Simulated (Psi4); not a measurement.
# HF (hydrogen fluoride) at PBE/cc-pVTZ

Aim: the vertical singlet–triplet gap of HF (hydrogen fluoride) at PBE/cc-pVTZ, from 2 runs. The job is set up through a Python script.

The calculation is run with Psi4 1.11.

1 further run of the same task is left out (set aside as unsound or not needed).

**What was measured.**

NIST CCCBDB quotes, for the gas: dipole moment 1.82 D.

How close the calculation comes is told below.

### Step 1. Starting point

HF has 2 atoms, charge 0, and is taken as a singlet. SMILES: `F`. The shape is that of a PBE0-D4/def2-TZVP optimisation.

Bond lengths: F1–H2 0.920 Å.

### Step 2. A single-point energy at PBE/cc-pVTZ

File job.py:

```python
import psi4

psi4.set_memory(1600000000)
psi4.set_num_threads(1)
psi4.set_output_file('run.log', False)

geom = psi4.geometry("""
0 1
F     -0.390000     0.144600    -0.196400
H      0.390000    -0.144600     0.196400
units angstrom
symmetry c1
no_reorient
no_com
""")

psi4.set_options({
    'basis': 'cc-pVTZ',
    'puream': True,
    'e_convergence': 1e-09,
    'd_convergence': 1e-08,
    'scf_type': 'pk',
    'dft_radial_points': 99,
    'dft_spherical_points': 590,
})

energy_value, wavefunction = psi4.energy('pbe', molecule=geom, return_wfn=True)
print('E =', round(energy_value, 9))
for k, v in sorted(psi4.core.scalar_variables().items()):
    print(f'{k:45s} {v:18.10f}')
```

Started as:

```sh
$ python job.py
```

run.log:

```text
[...]
  Running in c1 symmetry.
[...]
  Nuclear repulsion =    5.176952311050555
[...]
  Multiplicity = 1
[...]
  Nalpha       = 5
  Nbeta        = 5
[...]
    Number of basis functions: 44
[...]
   @RKS iter   1:  -100.32357762553471   -1.51370e-01   1.04721e-02 ADIIS/DIIS
[...]
   @RKS iter   8:  -100.38370789052286   -2.99849e-12   1.91049e-09 DIIS
[...]
    Orbital Energies [Eh]
    ---------------------
    Doubly Occupied:
       1A    -24.233796     2A     -1.086772     3A     -0.477457
       4A     -0.334693     5A     -0.334693
[...]
  @RKS Final Energy:  -100.38370789052286
   => Energetics <=
    Nuclear Repulsion Energy =              5.1769523110505551
    One-Electron Energy =                -150.5360658603632942
    Two-Electron Energy =                  55.7096316303601142
    DFT Exchange-Correlation Energy =     -10.7342259715702220
    Empirical Dispersion Energy =           0.0000000000000000
    VV10 Nonlocal Energy =                  0.0000000000000000
    Total Energy =                       -100.3837078905228566
[...]
 Multipole Moments:
 ------------------------------------------------------------------------------------
     Multipole            Electronic (a.u.)      Nuclear  (a.u.)        Total (a.u.)
 ------------------------------------------------------------------------------------
 L = 1.  Multiply by 2.5417464519 to convert [e a0] to [Debye]
 Dipole X            :          6.4885594           -5.8959455            0.5926139
 Dipole Y            :         -2.4057582            2.1860352           -0.2197230
 Dipole Z            :          3.2675720           -2.9691377            0.2984343
 Magnitude           :                                                    0.6989510
[...]
```

On the terminal:

```text
E = -100.383707891
CURRENT ENERGY                                   -100.3837078905
CURRENT REFERENCE ENERGY                         -100.3837078905
DD SOLVATION ENERGY                                 0.0000000000
DFT FUNCTIONAL TOTAL ENERGY                      -100.3837078905
DFT TOTAL ENERGY                                 -100.3837078905
DFT VV10 ENERGY                                     0.0000000000
DFT XC ENERGY                                     -10.7342259716
GRID ELECTRONS ALPHA                                5.0000000019
GRID ELECTRONS BETA                                 5.0000000019
GRID ELECTRONS TOTAL                               10.0000000037
NUCLEAR REPULSION ENERGY                            5.1769523111
ONE-ELECTRON ENERGY                              -150.5360658604
PCM POLARIZATION ENERGY                             0.0000000000
PE ENERGY                                           0.0000000000
SCF ITERATION ENERGY                             -100.3837078905
SCF ITERATIONS                                      8.0000000000
SCF TOTAL ENERGY                                 -100.3837078905
TWO-ELECTRON ENERGY                                55.7096316304
XC GRID RADIAL POINTS                              99.0000000000
XC GRID SPHERICAL POINTS                          590.0000000000
XC GRID TOTAL POINTS                           114115.0000000000
```

Wall time 2.6 s (1 thread of Intel Xeon 6975P-C (Granite Rapids), shared host); peak memory 0.38 GiB.

### Step 3. The triplet: energy and forces at UPBE/cc-pVTZ

File fh.xyz:

```xyz
2
FH
F     -0.390000     0.144600    -0.196400
H      0.390000    -0.144600     0.196400
```

File calc.py:

```python
import psi4

psi4.set_memory(1600000000)
psi4.set_num_threads(1)
psi4.core.set_output_file('fh.out', False)

with open('fh.xyz') as f:
    atoms = ''.join(f.readlines()[2:])
molecule = psi4.geometry('0 3\n' + atoms + 'symmetry c1\nno_reorient\nno_com')

psi4.set_options({
    'basis': 'cc-pVTZ',
    'reference': 'uks',
    'puream': True,
    'e_convergence': 1e-09,
    'd_convergence': 1e-08,
    'scf_type': 'pk',
    'dft_radial_points': 99,
    'dft_spherical_points': 590,
    'maxiter': 100,
})

result = psi4.gradient("pbe")
print('gradient / Eh bohr^-1')
print(result.np.round(6))
```

Started as:

```sh
$ python calc.py
```

fh.out:

```text
[...]
  Running in c1 symmetry.
[...]
  Nuclear repulsion =    5.176952311050555
[...]
  Multiplicity = 3
[...]
  Nalpha       = 6
  Nbeta        = 4
[...]
    Number of basis functions: 44
[...]
   @UKS iter   1:   -99.99849836509392    1.73710e-01   3.91542e-03 ADIIS/DIIS
[...]
   @UKS iter   9:  -100.00866456144777   -1.42109e-14   1.27582e-09 DIIS
[...]
   @S^2 Observed:                2.001126531E+00
[...]
    Orbital Energies [Eh]
    ---------------------
    Alpha Occupied:
       1A    -24.535121     2A     -1.341282     3A     -0.687966
       4A     -0.656611     5A     -0.563950     6A     -0.073138
    Alpha Virtual:
       7A      0.263139     8A      0.469870     9A      0.476012
      10A      0.510107    11A      0.629494    12A      0.649847
      13A      0.993027    14A      1.151616    15A      1.639206
      16A      1.639623    17A      1.863249    18A      1.942816
      19A      1.988907    20A      2.620410    21A      3.109581
      22A      3.109863    23A      3.376026    24A      3.392610
      25A      3.694527    26A      3.713310    27A      3.728628
[...]
  @UKS Final Energy:  -100.00866456144777
   => Energetics <=
    Nuclear Repulsion Energy =              5.1769523110505551
    One-Electron Energy =                -148.0331616692920136
    Two-Electron Energy =                  53.4295829812078011
    DFT Exchange-Correlation Energy =     -10.5820381844140954
    Empirical Dispersion Energy =           0.0000000000000000
    VV10 Nonlocal Energy =                  0.0000000000000000
    Total Energy =                       -100.0086645614477732
[...]
 Multipole Moments:
 ------------------------------------------------------------------------------------
     Multipole            Electronic (a.u.)      Nuclear  (a.u.)        Total (a.u.)
 ------------------------------------------------------------------------------------
 L = 1.  Multiply by 2.5417464519 to convert [e a0] to [Debye]
 Dipole X            :          5.1123755           -5.8959455           -0.7835700
 Dipole Y            :         -1.8955115            2.1860352            0.2905236
 Dipole Z            :          2.5745399           -2.9691377           -0.3945978
 Magnitude           :                                                    0.9241717
[...]
  -Total Gradient:
     Atom            X                  Y                   Z
    ------   -----------------  -----------------  -----------------
       1        0.206546091428    -0.076580935437     0.104014493222
       2       -0.206546084972     0.076580933043    -0.104014489970
[...]
```

Standard output:

```text
gradient / Eh bohr^-1
[[ 0.206546 -0.076581  0.104014]
 [-0.206546  0.076581 -0.104014]]
```

Run time: 3.9 s. Hardware: 1 thread of Intel Xeon 6975P-C (Granite Rapids), shared host; peak memory 0.37 GiB.

### Step 4. What came out

Level: PBE/cc-pVTZ.

| quantity | value |
| --- | --- |
| singlet: total energy | -100.38371 Eh |
| singlet: dipole moment | 1.78 D |
| singlet: HOMO energy | -9.11 eV |
| singlet: LUMO energy | 0.19 eV |
| singlet: HOMO–LUMO gap | 9.30 eV |
| triplet: total energy | -100.00866 Eh |
| triplet: dipole moment | 2.35 D |
| triplet: HOMO energy (highest over α and β) | -1.99 eV |
| triplet: ⟨S²⟩ | 2.001 |
| triplet: largest force on an atom | 12.527 eV/Å |
| vertical energy of the triplet above the singlet | 10.205 eV |

What this shows: At this shape the triplet lies 10.21 eV (985 kJ/mol) above the singlet. At PBE/cc-pVTZ: Experiment gives 1.82 D for the dipole moment (NIST CCCBDB), so the computed value is 0.04 D (2.4 %) too low.
